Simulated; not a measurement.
**BSiH2 (doublet): PBE, r2SCAN, PBE0, B3LYP, wB97M-V, B2PLYP, RPA-PBE over vertical spin and charge gaps, cc-pVDZ**

How well do these functionals follow the top wave-function level for BSiH2 (doublet) over vertical spin and charge gaps?

Method: cc-pVDZ, all electrons in the functionals, frozen cores in the correlation of double hybrids and RPA; program: unnamed code, Gaussian basis.

The runs, in order: PBE, r2SCAN, PBE0, B3LYP, wB97M-V, B2PLYP, RPA-PBE, at charge 0, doublet; charge 0, quartet; charge 1, singlet; charge 1, triplet.

7 further runs of the same task are left out: 2 for a known fault of the program, 5 set aside as unsound or not needed.

### Step 1. The geometry

The geometry is a PBE0/def2-TZVP stationary point (not a proven minimum).

4 atoms, charge 0, spin multiplicity 2.

Atoms are counted from 1 here; the program's logs count them from 0.

Bond lengths: Si1–B2 1.925 Å, B2–H3 1.203 Å, B2–H4 1.203 Å. Angles: Si1–B2–H3 121.5°, Si1–B2–H4 121.5°, H3–B2–H4 117.1°.

Geometry (Å):

```
Si    0.0000    0.0000    0.6345
B     0.0000    0.0000   -1.2907
H     0.0000   -1.0258   -1.9185
H     0.0000    1.0258   -1.9185
```

No dispersion term is added; wB97M-V holds VV10 nonlocal correlation. B3LYP takes the VWN-RPA correlation.

The geometry shown and the zero of energy belong to the point charge 0, doublet. The yardstick, RCCSDTQ, and other wave-function levels (R restricted, U unrestricted, valence and pair active spaces) come from earlier runs.

### Step 2. PBE, charge 0, doublet

in.yaml

```yaml
crystal:
  periodic: [false, false, false]
  atoms:
    - {symbol: Si, position_ang: [0.000000, 0.000000, 0.634524]}
    - {symbol: B, position_ang: [0.000000, 0.000000, -1.290679]}
    - {symbol: H, position_ang: [0.000000, -1.025810, -1.918468]}
    - {symbol: H, position_ang: [0.000000, 1.025810, -1.918468]}
basis:
  gaussian: {orbitals: cc-pVDZ}
magnetization: {spin_polarized: true, initial_magnetization: 1}
hamiltonian: {xc: {name: PBE}}
output: {orbitals: {seedname: orbitals}}
```

Launch:

```bash
> dft run in.yaml --threads 1 --pin off --events-out ev --progress --plain --max-ram 2816MiB --backend cpu
```

Standard output, shortened:

```text
Functional definition: PBE
  name "PBE"
  cite "Perdew, Burke & Ernzerhof, Phys. Rev. Lett. 77, 3865 (1996) doi:10.1103/PhysRevLett.77.3865"
  parent pbe
[...]
508 factors; their error is unknown
[...]
mean field -8577.79857561 eV, -315.2282834131 hartree, gradient 2.7e-5 eV, S^2 0.753414; 5 other end points of the search recorded, 0 dependent functions left out
reference -8577.79860321 eV, -315.2282844272 hartree; 11, 10 occupied and 31, 32 virtual orbitals, 508 factors
Total energy: -8577.79860321 eV, -315.2282844272 hartree
```

Wall time 1.7 s (1 thread of AMD EPYC 7R13, shared host); peak memory 0.36 GiB.

From the report: ⟨S²⟩ of the determinant 0.753 (pure doublet: 0.75).

### Step 3. PBE, charge 0, quartet

Changes to in.yaml since step 2:

```diff
@@ -9,3 +9,3 @@
   gaussian: {orbitals: cc-pVDZ}
-magnetization: {spin_polarized: true, initial_magnetization: 1}
+magnetization: {spin_polarized: true, initial_magnetization: 3}
 hamiltonian: {xc: {name: PBE}}
```

Launched as before.

Standard output, shortened:

```text
Functional definition: PBE
  name "PBE"
  cite "Perdew, Burke & Ernzerhof, Phys. Rev. Lett. 77, 3865 (1996) doi:10.1103/PhysRevLett.77.3865"
  parent pbe
[...]
508 factors; their error is unknown
[...]
mean field -8576.60897476 eV, -315.1845663881 hartree, gradient 6.7e-5 eV, S^2 3.750943; 3 other end points of the search recorded, 0 dependent functions left out
reference -8576.60900305 eV, -315.1845674279 hartree; 12, 9 occupied and 30, 33 virtual orbitals, 508 factors
Total energy: -8576.60900305 eV, -315.1845674279 hartree
```

Run time: 1.2 s. Hardware: 1 thread of AMD EPYC 7R13, shared host; peak memory 0.36 GiB.

From the report: ⟨S²⟩ of the determinant 3.751 (pure quartet: 3.75).

From charge 0, doublet: +1.190 eV.

### Step 4. PBE, charge 1, singlet

Changes to in.yaml since step 3:

```diff
@@ -9,3 +9,4 @@
   gaussian: {orbitals: cc-pVDZ}
-magnetization: {spin_polarized: true, initial_magnetization: 3}
+total_charge: 1
+magnetization: {spin_polarized: true, initial_magnetization: 0}
 hamiltonian: {xc: {name: PBE}}
```

Launched as before.

Standard output, shortened:

```text
Functional definition: PBE
  name "PBE"
  cite "Perdew, Burke & Ernzerhof, Phys. Rev. Lett. 77, 3865 (1996) doi:10.1103/PhysRevLett.77.3865"
  parent pbe
[...]
508 factors; their error is unknown
[...]
mean field -8569.17707963 eV, -314.9114492795 hartree, gradient 2.1e-5 eV, S^2 0.444339; 14 other end points of the search recorded, 0 dependent functions left out
reference -8569.17710924 eV, -314.9114503679 hartree; 10, 10 occupied and 32, 32 virtual orbitals, 508 factors
Total energy: -8569.17710924 eV, -314.9114503679 hartree
```

It took 4 s on 1 thread of AMD EPYC 7R13, shared host; peak memory 0.36 GiB.

From the report: ⟨S²⟩ of the determinant 0.444 (pure singlet: 0.00).

From charge 0, doublet: +8.621 eV.

### Step 5. PBE, charge 1, triplet

Changes to in.yaml since step 4:

```diff
@@ -10,3 +10,3 @@
 total_charge: 1
-magnetization: {spin_polarized: true, initial_magnetization: 0}
+magnetization: {spin_polarized: true, initial_magnetization: 2}
 hamiltonian: {xc: {name: PBE}}
```

Same command.

Standard output, shortened:

```text
Functional definition: PBE
  name "PBE"
  cite "Perdew, Burke & Ernzerhof, Phys. Rev. Lett. 77, 3865 (1996) doi:10.1103/PhysRevLett.77.3865"
  parent pbe
[...]
508 factors; their error is unknown
[...]
mean field -8568.86126056 eV, -314.8998431427 hartree, gradient 6.9e-5 eV, S^2 2.003850; 3 other end points of the search recorded, 0 dependent functions left out
reference -8568.86129019 eV, -314.8998442316 hartree; 11, 9 occupied and 31, 33 virtual orbitals, 508 factors
Total energy: -8568.86129019 eV, -314.8998442316 hartree
```

It took 1 s on 1 thread of AMD EPYC 7R13, shared host; peak memory 0.36 GiB.

From the report: ⟨S²⟩ of the determinant 2.004 (pure triplet: 2.00).

From charge 0, doublet: +8.937 eV.

### Step 6. r2SCAN, charge 0, doublet

Changes to in.yaml since step 5:

```diff
@@ -9,5 +9,4 @@
   gaussian: {orbitals: cc-pVDZ}
-total_charge: 1
-magnetization: {spin_polarized: true, initial_magnetization: 2}
-hamiltonian: {xc: {name: PBE}}
-output: {orbitals: {seedname: orbitals}}
+magnetization: {spin_polarized: true, initial_magnetization: 1}
+hamiltonian: {xc: {name: r2SCAN}}
+output: {forces: true}
```

Same command.

Standard output:

```text
Functional definition: r2SCAN
  name "r2SCAN"
  cite "Furness, Kaplan, Ning, Perdew & Sun, J. Phys. Chem. Lett. 11, 8208 (2020) doi:10.1021/acs.jpclett.0c02405"
  cite "Furness, Kaplan, Ning, Perdew & Sun, J. Phys. Chem. Lett. 11, 9248 (2020) doi:10.1021/acs.jpclett.0c03077"
  parent r2scan
  parameter k0 = 0.174
  parameter k1 = 0.065
  parameter a1 = 4.9479
  exchange = r2scan_x(k0 = k0, k1 = k1, a1 = a1)
  correlation = r2scan_c
508 factors; their error is unknown
mean field evaluation 1: about -8577.7212 eV, gradient 2.1e1 eV
mean field evaluation 2: about -8540.2524 eV, gradient 6.2e1 eV
mean field evaluation 4: about -8581.6981 eV, gradient 3.2e0 eV
mean field evaluation 8: about -8581.8066 eV, gradient 2.1e-2 eV
mean field evaluation 16: about -8581.7875 eV, gradient 8.8e-5 eV
mean field evaluation 32: about -8580.6044 eV, gradient 5.2e-1 eV
mean field -8581.78747809 eV, -315.3748728755 hartree, gradient 7.6e-6 eV, S^2 0.756258; 5 other end points of the search recorded, 0 dependent functions left out
the calculation of the forces begins
reference -8581.78748736 eV, -315.3748732162 hartree; 11, 10 occupied and 31, 32 virtual orbitals, 508 factors
Total energy: -8581.78748736 eV, -315.3748732162 hartree
Atom 0 at     0.000000     0.000000     0.634524 Å, force     0.000000     0.000000     0.178820 eV/Å
Atom 1 at     0.000000     0.000000    -1.290679 Å, force     0.000000     0.000000     0.170728 eV/Å
Atom 2 at     0.000000    -1.025810    -1.918468 Å, force    -0.000000    -0.227868    -0.174774 eV/Å
Atom 3 at     0.000000     1.025810    -1.918468 Å, force    -0.000000     0.227868    -0.174774 eV/Å
Dipole moment:    -0.000000     0.000000     0.069841 e Å
```

It took 4.6 s on 1 thread of AMD EPYC 7R13, shared host; peak memory 0.36 GiB.

From the report: ⟨S²⟩ of the determinant 0.756 (pure doublet: 0.75).

### Step 7. r2SCAN, charge 0, quartet

Changes to in.yaml since step 6:

```diff
@@ -9,3 +9,3 @@
   gaussian: {orbitals: cc-pVDZ}
-magnetization: {spin_polarized: true, initial_magnetization: 1}
+magnetization: {spin_polarized: true, initial_magnetization: 3}
 hamiltonian: {xc: {name: r2SCAN}}
```

Same command.

Standard output:

```text
Functional definition: r2SCAN
  name "r2SCAN"
  cite "Furness, Kaplan, Ning, Perdew & Sun, J. Phys. Chem. Lett. 11, 8208 (2020) doi:10.1021/acs.jpclett.0c02405"
  cite "Furness, Kaplan, Ning, Perdew & Sun, J. Phys. Chem. Lett. 11, 9248 (2020) doi:10.1021/acs.jpclett.0c03077"
  parent r2scan
  parameter k0 = 0.174
  parameter k1 = 0.065
  parameter a1 = 4.9479
  exchange = r2scan_x(k0 = k0, k1 = k1, a1 = a1)
  correlation = r2scan_c
508 factors; their error is unknown
mean field evaluation 1: about -8576.8340 eV, gradient 2.1e1 eV
mean field evaluation 2: about -8566.4611 eV, gradient 3.7e1 eV
mean field evaluation 4: about -8580.7325 eV, gradient 1.5e0 eV
mean field evaluation 8: about -8580.7410 eV, gradient 2.2e-2 eV
mean field -8580.74104157 eV, -315.3364170424 hartree, gradient 5.6e-5 eV, S^2 3.751738; 0 other end points of the search recorded, 0 dependent functions left out
the calculation of the forces begins
reference -8580.74105127 eV, -315.3364173990 hartree; 12, 9 occupied and 30, 33 virtual orbitals, 508 factors
Total energy: -8580.74105127 eV, -315.3364173990 hartree
Atom 0 at     0.000000     0.000000     0.634524 Å, force     0.000000     0.000000     0.871475 eV/Å
Atom 1 at     0.000000     0.000000    -1.290679 Å, force    -0.000000     0.000000    -1.382507 eV/Å
Atom 2 at     0.000000    -1.025810    -1.918468 Å, force     0.000000    -0.318117     0.255516 eV/Å
Atom 3 at     0.000000     1.025810    -1.918468 Å, force     0.000000     0.318117     0.255516 eV/Å
Dipole moment:    -0.000000     0.000000     0.141000 e Å
```

Run time: 1.6 s. Hardware: 1 thread of AMD EPYC 7R13, shared host; peak memory 0.36 GiB.

From the report: ⟨S²⟩ of the determinant 3.752 (pure quartet: 3.75).

From charge 0, doublet: +1.046 eV.

### Step 8. r2SCAN, charge 1, singlet

Changes to in.yaml since step 7:

```diff
@@ -9,3 +9,4 @@
   gaussian: {orbitals: cc-pVDZ}
-magnetization: {spin_polarized: true, initial_magnetization: 3}
+total_charge: 1
+magnetization: {spin_polarized: true, initial_magnetization: 0}
 hamiltonian: {xc: {name: r2SCAN}}
```

Launched as before.

Standard output:

```text
Functional definition: r2SCAN
  name "r2SCAN"
  cite "Furness, Kaplan, Ning, Perdew & Sun, J. Phys. Chem. Lett. 11, 8208 (2020) doi:10.1021/acs.jpclett.0c02405"
  cite "Furness, Kaplan, Ning, Perdew & Sun, J. Phys. Chem. Lett. 11, 9248 (2020) doi:10.1021/acs.jpclett.0c03077"
  parent r2scan
  parameter k0 = 0.174
  parameter k1 = 0.065
  parameter a1 = 4.9479
  exchange = r2scan_x(k0 = k0, k1 = k1, a1 = a1)
  correlation = r2scan_c
508 factors; their error is unknown
mean field evaluation 1: about -8548.2089 eV, gradient 4.7e1 eV
mean field evaluation 2: about -8424.7771 eV, gradient 8.6e1 eV
mean field evaluation 4: about -8572.4626 eV, gradient 7.0e0 eV
mean field evaluation 8: about -8572.9827 eV, gradient 1.3e-2 eV
mean field evaluation 16: about -8573.0305 eV, gradient 5.1e-1 eV
mean field evaluation 32: about -8572.9816 eV, gradient 1.7e-1 eV
mean field evaluation 64: about -8569.6734 eV, gradient 5.3e-2 eV
mean field evaluation 96: about -8572.6165 eV, gradient 6.7e-1 eV
mean field evaluation 128: about -8571.9334 eV, gradient 5.1e0 eV
mean field -8573.13114058 eV, -315.0567583391 hartree, gradient 8.9e-6 eV, S^2 0.616568; 13 other end points of the search recorded, 0 dependent functions left out
the calculation of the forces begins
reference -8573.13115066 eV, -315.0567587097 hartree; 10, 10 occupied and 32, 32 virtual orbitals, 508 factors
Total energy: -8573.13115066 eV, -315.0567587097 hartree
Atom 0 at     0.000000     0.000000     0.634524 Å, force     0.000000    -0.000000     1.557758 eV/Å
Atom 1 at     0.000000     0.000000    -1.290679 Å, force    -0.000000    -0.000000    -1.798289 eV/Å
Atom 2 at     0.000000    -1.025810    -1.918468 Å, force     0.000000    -0.205052     0.120265 eV/Å
Atom 3 at     0.000000     1.025810    -1.918468 Å, force     0.000000     0.205052     0.120265 eV/Å
Dipole moment:    -0.000000     0.000000     0.105123 e Å
```

Wall time 10 s (1 thread of AMD EPYC 7R13, shared host); peak memory 0.36 GiB.

From the report: ⟨S²⟩ of the determinant 0.617 (pure singlet: 0.00). The determinant is far from a pure spin state, so its energy mixes those of several spin states (harmless only where they are near-degenerate, as at dissociation).

From charge 0, doublet: +8.656 eV.

### Step 9. r2SCAN, charge 1, triplet

Changes to in.yaml since step 8:

```diff
@@ -10,3 +10,3 @@
 total_charge: 1
-magnetization: {spin_polarized: true, initial_magnetization: 0}
+magnetization: {spin_polarized: true, initial_magnetization: 2}
 hamiltonian: {xc: {name: r2SCAN}}
```

The command is unchanged.

Standard output:

```text
Functional definition: r2SCAN
  name "r2SCAN"
  cite "Furness, Kaplan, Ning, Perdew & Sun, J. Phys. Chem. Lett. 11, 8208 (2020) doi:10.1021/acs.jpclett.0c02405"
  cite "Furness, Kaplan, Ning, Perdew & Sun, J. Phys. Chem. Lett. 11, 9248 (2020) doi:10.1021/acs.jpclett.0c03077"
  parent r2scan
  parameter k0 = 0.174
  parameter k1 = 0.065
  parameter a1 = 4.9479
  exchange = r2scan_x(k0 = k0, k1 = k1, a1 = a1)
  correlation = r2scan_c
508 factors; their error is unknown
mean field evaluation 1: about -8562.6242 eV, gradient 3.2e1 eV
mean field evaluation 2: about -8498.0357 eV, gradient 7.0e1 eV
mean field evaluation 4: about -8572.4900 eV, gradient 5.9e0 eV
mean field evaluation 8: about -8572.8435 eV, gradient 5.5e-2 eV
mean field evaluation 16: about -8572.8435 eV, gradient 3.3e-5 eV
mean field -8572.84349986 eV, -315.0461877377 hartree, gradient 3.3e-5 eV, S^2 2.006778; 0 other end points of the search recorded, 0 dependent functions left out
the calculation of the forces begins
reference -8572.84351011 eV, -315.0461881146 hartree; 11, 9 occupied and 31, 33 virtual orbitals, 508 factors
Total energy: -8572.84351011 eV, -315.0461881146 hartree
Atom 0 at     0.000000     0.000000     0.634524 Å, force     0.000000    -0.000000     0.405911 eV/Å
Atom 1 at     0.000000     0.000000    -1.290679 Å, force    -0.000000    -0.000000    -1.438433 eV/Å
Atom 2 at     0.000000    -1.025810    -1.918468 Å, force    -0.000000    -0.453401     0.516261 eV/Å
Atom 3 at     0.000000     1.025810    -1.918468 Å, force     0.000000     0.453401     0.516261 eV/Å
Dipole moment:    -0.000000     0.000000     0.234705 e Å
```

It took 1.3 s on 1 thread of AMD EPYC 7R13, shared host; peak memory 0.36 GiB.

From the report: ⟨S²⟩ of the determinant 2.007 (pure triplet: 2.00).

From charge 0, doublet: +8.944 eV.

### Step 10. PBE0, charge 0, doublet

Changes to in.yaml since step 9:

```diff
@@ -9,5 +9,4 @@
   gaussian: {orbitals: cc-pVDZ}
-total_charge: 1
-magnetization: {spin_polarized: true, initial_magnetization: 2}
-hamiltonian: {xc: {name: r2SCAN}}
-output: {forces: true}
+magnetization: {spin_polarized: true, initial_magnetization: 1}
+hamiltonian: {xc: {name: PBE0}}
+output: {forces: true, orbitals: {seedname: orbitals}}
```

The command is unchanged.

Standard output:

```text
Functional definition: PBE0
  name "PBE0"
  cite "Adamo & Barone, J. Chem. Phys. 110, 6158 (1999) doi:10.1063/1.478522"
  cite "Perdew, Burke & Ernzerhof, Phys. Rev. Lett. 77, 3865 (1996) doi:10.1103/PhysRevLett.77.3865"
  parent pbe
  parameter a = 0.25
  parameter kappa = 0.804
  parameter beta = 0.06672455060314922
  exchange = (1 - a)*pbe_x(kappa = kappa, mu = beta*pi^2/3) + a*exact_x
  correlation = pbe_c(beta = beta)
402 factors; integrals over basis functions are off by at most 8.2e-4 eV
mean field evaluation 1: about -8575.5782 eV, gradient 1.9e1 eV
mean field evaluation 2: about -8572.2954 eV, gradient 2.7e1 eV
mean field evaluation 4: about -8578.7039 eV, gradient 9.5e-1 eV
mean field evaluation 8: about -8578.7740 eV, gradient 7.6e-2 eV
mean field evaluation 16: about -8578.7741 eV, gradient 9.5e-5 eV
mean field -8578.77408393 eV, -315.2641326827 hartree, gradient 1.4e-5 eV, S^2 0.754080; 3 other end points of the search recorded, 0 dependent functions left out
the calculation of the forces begins
reference -8578.77410466 eV, -315.2641334443 hartree; 11, 10 occupied and 31, 32 virtual orbitals, 402 factors
Total energy: -8578.77410466 eV, -315.2641334443 hartree
Atom 0 at     0.000000     0.000000     0.634524 Å, force    -0.000000    -0.000000     0.229841 eV/Å
Atom 1 at     0.000000     0.000000    -1.290679 Å, force     0.000000     0.000000     0.057269 eV/Å
Atom 2 at     0.000000    -1.025810    -1.918468 Å, force     0.000000    -0.236111    -0.143555 eV/Å
Atom 3 at     0.000000     1.025810    -1.918468 Å, force    -0.000000     0.236111    -0.143555 eV/Å
Dipole moment:    -0.000000     0.000000     0.083738 e Å
```

It took 1.3 s on 1 thread of AMD EPYC 7R13, shared host; peak memory 0.36 GiB.

From the report: ⟨S²⟩ of the determinant 0.754 (pure doublet: 0.75).

The fields below are evaluated on a grid from the run's orbitals.

Frontier orbitals at PBE0/cc-pVDZ (alpha spin), with the share of their density that lies nearest to each atom:

```csv
orbital,energy (eV),lies on
HOMO-1,-6.92,Si1 63 %; B2 25 %
HOMO,-6.38,Si1 65 %; B2 27 %
LUMO,-3.02,Si1 87 %
```

ELF in a plane through or near 4 of the atoms.

Ten even steps from ' ' (0.00) to '@' (1.00):
```
                                                        
                                                        
                                                        
                ..--++**==::                            
              ..++%%@@@@%%++::              ..          
              **@@@@@@@@@@@@++..      ..::++**++==..    
            ..##@@@@@@@@@@@@**--......::++%%%%%%##==..  
            ..##@@@@@@@@@@@@##++++--::::++@@@@@@@@##==..
              --**%%@@@@**====%%%%--..--::**@@@@@@%%**::
              ..--++####--**::##%%::++##++==@@@@@@@@##--
              ..--++####--++::##%%::++##++==@@@@@@@@##--
              --**%%@@@@**====%%%%--..--..**@@@@@@%%**::
            ..##@@@@@@@@@@@@##++++--::::++@@@@@@@@##==..
            ..##@@@@@@@@@@@@**--......::++%%%%%%##==..  
              **@@@@@@@@@@@@++..      ..::++**++==..    
              ..++%%@@@@%%++::            ....          
                ..--++**==::                            
                                                        
                                                        
                                                        
```
The map spans 8.7 Å across and 7.3 Å up, centred on the molecule. Atoms in the plane (x, y in Å): Si1 (1.8, 0.0), B2 (-0.2, 0.0), H3 (-0.8, -1.0), H4 (-0.8, 1.0).

On the surface of density 0.002 e/bohr³ the electrostatic potential runs from -0.47 to 2.10 V.

The spin density lies nearest to Si1 65 %; B2 26 %.

### Step 11. PBE0, charge 0, quartet

Changes to in.yaml since step 10:

```diff
@@ -9,3 +9,3 @@
   gaussian: {orbitals: cc-pVDZ}
-magnetization: {spin_polarized: true, initial_magnetization: 1}
+magnetization: {spin_polarized: true, initial_magnetization: 3}
 hamiltonian: {xc: {name: PBE0}}
```

Same command.

Standard output:

```text
Functional definition: PBE0
  name "PBE0"
  cite "Adamo & Barone, J. Chem. Phys. 110, 6158 (1999) doi:10.1063/1.478522"
  cite "Perdew, Burke & Ernzerhof, Phys. Rev. Lett. 77, 3865 (1996) doi:10.1103/PhysRevLett.77.3865"
  parent pbe
  parameter a = 0.25
  parameter kappa = 0.804
  parameter beta = 0.06672455060314922
  exchange = (1 - a)*pbe_x(kappa = kappa, mu = beta*pi^2/3) + a*exact_x
  correlation = pbe_c(beta = beta)
402 factors; integrals over basis functions are off by at most 8.2e-4 eV
mean field evaluation 1: about -8574.8804 eV, gradient 1.7e1 eV
mean field evaluation 2: about -8572.3396 eV, gradient 2.3e1 eV
mean field evaluation 4: about -8577.5337 eV, gradient 4.4e-1 eV
mean field evaluation 8: about -8577.6077 eV, gradient 6.0e-2 eV
mean field evaluation 16: about -8577.6080 eV, gradient 6.4e-5 eV
mean field -8577.60796433 eV, -315.2212785775 hartree, gradient 6.4e-5 eV, S^2 3.751093; 0 other end points of the search recorded, 0 dependent functions left out
the calculation of the forces begins
reference -8577.60798554 eV, -315.2212793573 hartree; 12, 9 occupied and 30, 33 virtual orbitals, 402 factors
Total energy: -8577.60798554 eV, -315.2212793573 hartree
Atom 0 at     0.000000     0.000000     0.634524 Å, force    -0.000000     0.000000     0.862192 eV/Å
Atom 1 at     0.000000     0.000000    -1.290679 Å, force     0.000000    -0.000000    -1.441096 eV/Å
Atom 2 at     0.000000    -1.025810    -1.918468 Å, force    -0.000000    -0.328835     0.289452 eV/Å
Atom 3 at     0.000000     1.025810    -1.918468 Å, force    -0.000000     0.328835     0.289452 eV/Å
Dipole moment:    -0.000000     0.000000     0.136277 e Å
```

Wall time 1.2 s (1 thread of AMD EPYC 7R13, shared host); peak memory 0.36 GiB.

From the report: ⟨S²⟩ of the determinant 3.751 (pure quartet: 3.75).

From charge 0, doublet: +1.166 eV.

(Part 1 of 3 ends here.)
